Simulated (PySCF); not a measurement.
# One shape, several levels: BSiH5 (boranylsilane)

Wanted: a comparison of 6 runs (B2PLYP/STO-3G, B3LYP/STO-3G, PBE/STO-3G, PBE0/STO-3G, NEVPT2(2,2)/STO-3G, UCCSD(T)/STO-3G) of BSiH5 (boranylsilane). 

The results are computed with PySCF 2.14.0.

1 further run of the same task is left out (set aside as unsound or not needed).

**1. The system as given**

BSiH5 has 7 atoms, charge 0, and is taken as a singlet. As SMILES, `B[SiH3]`. The B1–Si2 distance was set to 2.412 Å, away from the relaxed value.

Bond lengths: B1–H3 1.196 Å, B1–H4 1.195 Å, Si2–H5 1.492 Å, Si2–H6 1.492 Å, Si2–H7 1.487 Å. Angles: H3–B1–H4 117.5°, H5–Si2–H6 107.3°, H5–Si2–H7 108.3°, H6–Si2–H7 108.3°. A long bond or contact: B1–Si2 2.412 Å.

**2. The energy at B2PLYP/STO-3G (run 1)**

Input file start.xyz:

```xyz
7
BH5Si
B     -0.069659    -1.583840     0.274857
Si     0.089100     0.785300    -0.148500
H     -1.152459    -2.085440     0.360657
H      0.879941    -2.297340     0.405957
H     -0.616000     1.093400    -1.427200
H     -0.623600     1.516700     0.939600
H      1.474500     1.318800    -0.239500
```

Input file job.py:

```python
from pyscf import gto, dft, mp

mol = gto.M(
    atom='start.xyz',
    charge=0,
    verbose=3,
    max_memory=1860,
    basis='sto-3g',
)

ks = dft.RKS(mol, xc='0.53*HF + 0.47*B88, 0.73*LYP')
ks.conv_tol = 1e-10
ks.grids.level = 5
ks.kernel()
if not ks.converged:
    ks = ks.newton().run(ks.mo_coeff, ks.mo_occ)

pt = mp.MP2(ks, frozen=6).run()
e_tot = ks.e_tot + 0.27 * pt.e_corr
print('PT2 part  %.8f' % (0.27 * pt.e_corr))
print('E = %.10f Eh' % e_tot)
```

Run with:

```
$ OMP_NUM_THREADS=1 python job.py
```

Log:

```text
converged SCF energy = -313.34563299314
E(RMP2) = -313.450954954008  E_corr = -0.105321960867864
E(SCS-RMP2) = -313.468260411046  E_corr = -0.122627417906298
PT2 part  -0.02843693
E = -313.3740699226 Eh
```

Wall time 1.5 s (1 thread of AMD EPYC 9R45 (Zen 5), shared host); peak memory 0.2 GiB.

**3. The energy at B3LYP/STO-3G (run 2)**

Input file input.py:

```python
from pyscf import gto, dft

mol = gto.M(
    atom=[
    ('B', (-0.069659, -1.583840, 0.274857)),
    ('Si', (0.089100, 0.785300, -0.148500)),
    ('H', (-1.152459, -2.085440, 0.360657)),
    ('H', (0.879941, -2.297340, 0.405957)),
    ('H', (-0.616000, 1.093400, -1.427200)),
    ('H', (-0.623600, 1.516700, 0.939600)),
    ('H', (1.474500, 1.318800, -0.239500)),
],
    max_memory=1860,
    basis='sto-3g',
    verbose=4,
)

myscf = dft.RKS(mol)
myscf.xc = 'b3lyp'
myscf.conv_tol = 1e-10
myscf.grids.level = 5
myscf.kernel()
if not myscf.converged:
    myscf = myscf.newton().run(myscf.mo_coeff, myscf.mo_occ)

etot = myscf.e_tot
print('E = %.10f Eh' % etot)
```

Run with:

```
$ OMP_NUM_THREADS=1 python input.py
```

Log:

```text
PySCF version 2.14.0

[INPUT] num. atoms = 7
[INPUT] num. electrons = 24
[INPUT] charge = 0
[INPUT] spin (= nelec alpha-beta = 2S) = 0
[INPUT] symmetry False subgroup None
[INPUT] Mole.unit = angstrom
[INPUT] Symbol           X                Y                Z      unit          X                Y                Z       unit  Magmom
[INPUT]  1 B     -0.069659000000  -1.583840000000   0.274857000000 AA   -0.131636432111  -2.993023825131   0.519404453420 Bohr   0.0
[INPUT]  2 Si     0.089100000000   0.785300000000  -0.148500000000 AA    0.168374597699   1.484001925621  -0.280624329498 Bohr   0.0
[INPUT]  3 H     -1.152459000000  -2.085440000000   0.360657000000 AA   -2.177831879790  -3.940910449213   0.681542954907 Bohr   0.0
[INPUT]  4 H      0.879941000000  -2.297340000000   0.405957000000 AA    1.662847495776  -4.341343415008   0.767147548350 Bohr   0.0
[INPUT]  5 H     -0.616000000000   1.093400000000  -1.427200000000 AA   -1.164071292732   2.066226544599  -2.697017124979 Bohr   0.0
[INPUT]  6 H     -0.623600000000   1.516700000000   0.939600000000 AA   -1.178433211279   2.866147613128   1.775586666641 Bohr   0.0
[INPUT]  7 H      1.474500000000   1.318800000000  -0.239500000000 AA    2.786401170671   2.492170813076  -0.452589406833 Bohr   0.0

nuclear repulsion = 43.4882555891222
number of shells = 13
number of NR pGTOs = 57
number of NR cGTOs = 19
basis = sto-3g
ecp = {}

******** <class 'pyscf.dft.rks.RKS'> ********
method = RKS
initial guess = minao
damping factor = 0
level_shift factor = 0
DIIS = <class 'pyscf.scf.diis.CDIIS'>
diis_start_cycle = 1
diis_space = 8
diis_damp = 0
SCF conv_tol = 1e-10
SCF conv_tol_grad = None
SCF max_cycles = 50
direct_scf = True
direct_scf_tol = 1e-13
XC library pyscf.dft.libxc version 7.0.0
    S. Lehtola, C. Steigemann, M. J.T. Oliveira, and M. A.L. Marques.,  SoftwareX 7, 1–5 (2018)
XC functionals = b3lyp
    P. J. Stephens, F. J. Devlin, C. F. Chabalowski, and M. J. Frisch.,  J. Phys. Chem. 98, 11623 (1994)
radial grids:
    Treutler-Ahlrichs [JCP 102, 346 (1995); DOI:10.1063/1.469408] (M4) radial grids

becke partition: Becke, JCP 88, 2547 (1988); DOI:10.1063/1.454033
pruning grids: <function nwchem_prune>
grids dens level: 5
symmetrized grids: False
atomic radii adjust function: <function treutler_atomic_radii_adjust>
small_rho_cutoff = 0
Set gradient conv threshold to 1e-05
Initial guess from minao.
tot grids = 204416
init E= -313.016526770863
  HOMO = -0.237435160870877  LUMO = -0.0455966408627727  gap/eV = 5.22019
cycle= 1 E= -313.593786373595  delta_E= -0.577  |g|= 0.109  |ddm|= 2.63
  HOMO = -0.215480024673122  LUMO = 0.0105785606001113  gap/eV = 6.15137
cycle= 2 E= -313.597478599567  delta_E= -0.00369  |g|= 0.0624  |ddm|= 0.312
  HOMO = -0.19787743614815  LUMO = 0.0348367796972771  gap/eV = 6.33248
cycle= 3 E= -313.599151013931  delta_E= -0.00167  |g|= 0.00588  |ddm|= 0.12
  HOMO = -0.199450130719475  LUMO = 0.0321177846252892  gap/eV = 6.30128
cycle= 4 E= -313.599161538947  delta_E= -1.05e-05  |g|= 0.00366  |ddm|= 0.017
  HOMO = -0.199427476523107  LUMO = 0.0330034915492707  gap/eV = 6.32477
cycle= 5 E= -313.599167655076  delta_E= -6.12e-06  |g|= 0.000199  |ddm|= 0.00719
  HOMO = -0.199393598945502  LUMO = 0.0329749872052643  gap/eV = 6.32307
cycle= 6 E= -313.599167675227  delta_E= -2.02e-08  |g|= 7.27e-06  |ddm|= 0.000416
  HOMO = -0.199393065474132  LUMO = 0.0329775065464816  gap/eV = 6.32313
cycle= 7 E= -313.59916767526  delta_E= -3.3e-11  |g|= 6.67e-07  |ddm|= 1.88e-05
  HOMO = -0.19939307513198  LUMO = 0.0329774054254193  gap/eV = 6.32312
Extra cycle  E= -313.599167675261  delta_E= -5.68e-13  |g|= 2.7e-07  |ddm|= 2.19e-06
converged SCF energy = -313.599167675261
E = -313.5991676753 Eh
```

It took 1.4 s on 1 thread of AMD EPYC 9R45 (Zen 5), shared host; peak memory 0.2 GiB.

**4. A single-point energy at PBE/STO-3G (run 3)**

Input file job.py:

```python
from pyscf import gto, dft

molecule = gto.Mole()
molecule.atom = '''
B   -0.069659  -1.583840   0.274857
Si   0.089100   0.785300  -0.148500
H   -1.152459  -2.085440   0.360657
H    0.879941  -2.297340   0.405957
H   -0.616000   1.093400  -1.427200
H   -0.623600   1.516700   0.939600
H    1.474500   1.318800  -0.239500
'''
molecule.max_memory = 1860
molecule.basis = 'sto-3g'
molecule.verbose = 3
molecule.spin = 0
molecule.build()

myscf = dft.RKS(molecule, xc='pbe')
myscf.conv_tol = 1e-10
myscf.grids.level = 5
myscf.kernel()
if not myscf.converged:
    myscf = myscf.newton().run(myscf.mo_coeff, myscf.mo_occ)

etot = myscf.e_tot
print('E(%s) = %.9f' % ('PBE', etot))
```

Run with:

```
$ OMP_NUM_THREADS=1 python job.py
```

Log:

```text
converged SCF energy = -313.360971221627
E(PBE) = -313.360971222
```

It took 1.4 s on 1 thread of AMD EPYC 9R45 (Zen 5), shared host; peak memory 0.2 GiB.

Runs 4 to 5 aren't shown in full; the table further down has their settings and results.

**5. A single-point energy at UCCSD(T)/STO-3G (run 6)**

Input file input.py:

```python
from pyscf import gto, cc

system = gto.M(
    atom=[
    ('B', (-0.069659, -1.583840, 0.274857)),
    ('Si', (0.089100, 0.785300, -0.148500)),
    ('H', (-1.152459, -2.085440, 0.360657)),
    ('H', (0.879941, -2.297340, 0.405957)),
    ('H', (-0.616000, 1.093400, -1.427200)),
    ('H', (-0.623600, 1.516700, 0.939600)),
    ('H', (1.474500, 1.318800, -0.239500)),
],
    verbose=3,
    basis='sto-3g',
    max_memory=1860,
)

myscf = system.UHF()
myscf.conv_tol = 1e-10
myscf.kernel()
if not myscf.converged:
    myscf = myscf.newton().run(myscf.mo_coeff, myscf.mo_occ)
for _ in range(3):
    mo, _, stable, _ = myscf.stability(return_status=True)
    if stable:
        break
    myscf.kernel(myscf.make_rdm1(mo, myscf.mo_occ))

mycc = cc.CCSD(myscf, frozen=6)
mycc.kernel()
e_t = mycc.ccsd_t()
e_final = mycc.e_tot + e_t
print(f'total energy: {e_final:.8f} hartree')
```

Run with:

```
$ OMP_NUM_THREADS=1 python input.py
```

Log:

```text
converged SCF energy = -312.788275838038  <S^2> = 9.1020524e-12  2S+1 = 1
<class 'pyscf.scf.uhf.UHF'> wavefunction is stable in the internal stability analysis
E(UCCSD) = -312.9087361652848  E_corr = -0.1204603272467962
UCCSD(T) correction = -0.00105161990213063
total energy: -312.90978779 hartree
```

Wall time 0.5 s (1 thread of AMD EPYC 9R45 (Zen 5), shared host); peak memory 0.12 GiB.

**6. Overview of the runs**

| run | level | frozen core orbitals | integration grid | energy (Eh) | dipole moment (D) of the reference | HOMO energy (eV) | LUMO energy (eV) | wall time |
| --- | --- | --- | --- | --- | --- | --- | --- | --- |
| 1 | B2PLYP/STO-3G | 6 | 5 | -313.374070 | 0.25 | -6.52 | 3.24 | 1.5 s |
| 2 | B3LYP/STO-3G | – | 5 | -313.599168 | 0.20 | -5.43 | 0.90 | 1.4 s |
| 3 | PBE/STO-3G | – | 5 | -313.360971 | 0.16 | -4.44 | -0.25 | 1.4 s |
| 4 | PBE0/STO-3G | – | 5 | -313.417503 | 0.21 | -5.58 | 1.20 | 1.4 s |
| 5 | NEVPT2(2,2)/STO-3G | – | – | -312.881468 | 0.30 | -8.04 | 6.66 | 0.46 s |
| 6 | UCCSD(T)/STO-3G | 6 | – | -312.909788 | 0.30 | -8.04 | 6.66 | 0.5 s |

**7. Outcome**

| quantity | value |
| --- | --- |
| run 6: total energy | -312.90979 Eh |
| run 6: dipole moment (Hartree–Fock density) | 0.30 D |
| run 6: HOMO energy (Hartree–Fock orbitals) | -8.04 eV |
| run 6: LUMO energy (Hartree–Fock orbitals) | 6.66 eV |
| run 6: HOMO–LUMO gap (Hartree–Fock orbitals) | 14.69 eV |
| run 6: correlation energy (6 core orbitals frozen) | -121.5 mEh |
| run 6: (T) correction | -1.05 mEh |
| run 6: T1 diagnostic | 0.004 |

Over runs 1, 2, 3, 4 the dipole moment (its size) runs from 0.16 D (PBE/STO-3G) to 0.25 D (B2PLYP/STO-3G). A double hybrid's value is that of its SCF part. Over runs 1, 2, 3, 4 the HOMO–LUMO gap runs from 4.20 eV (PBE/STO-3G) to 9.76 eV (B2PLYP/STO-3G). Totals of different functionals can't be ranked against each other. In runs 1, 2, 3, 4, 5, 6 the basis is minimal, so the values are rough. All runs together took 6.7 s, the longest 1.5 s.
